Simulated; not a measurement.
Rock-salt BaO was calculated with r²SCANh (plane waves, PAW).

Run with plane-wave cutoff 520 eV, 8×8×8 k mesh, Fermi–Dirac smearing 0.01 eV, scalar-relativistic PAW data made under PBE.

Pressure at four volumes; x = ln(V/21.187 Å³). One pressure is withheld.

```
V (Å³/atom)        x  P (GPa)
-----------  -------  -------
20.128       -0.0513     4.47
21.187        0.0000     0.01
21.717        0.0247    -1.80
22.246        0.0488        ?
```

Problem. Pass a parabola P(x) through the three rows shown, estimate the bulk modulus and its pressure derivative near zero pressure, and predict the withheld pressure.

Solution. Slopes between the rows: (0.01 − (4.47))/(0.0000 − (-0.0513)) = -86.94 and (-1.80 − (0.01))/(0.0247 − (0.0000)) = -73.28 GPa. Their difference over the span 0.0760 is c = 13.66/0.0760 = 179.7 GPa, so P(x) = 4.47 + (-86.94)(x − (-0.0513)) + 179.7 (x − (-0.0513))(x − (0.0000)). At the middle row B = −dP/dx = −[-86.94 + 179.7 × 0.0513] = 77.7 GPa, and B′ = dB/dP = 2c/B = 4.6. At x = 0.0488 the parabola gives -3.35 GPa; the run gives -3.37 GPa. The Birch–Murnaghan fit to the energies at all volumes has B0 = 77.3 GPa and B′ = 4.5.

Measured, for comparison: bulk modulus 74.1 GPa (300 K, no zero-point or thermal correction; as tabulated in Santana et al. (2016), arXiv:1608.06321). Computed (rounded) less measured: bulk modulus +4 %. A static lattice is as a rule a little smaller and stiffer than an uncorrected measurement, which narrows the difference in the bulk modulus and would widen misses of the other sign.

Spin–orbit coupling is not included.
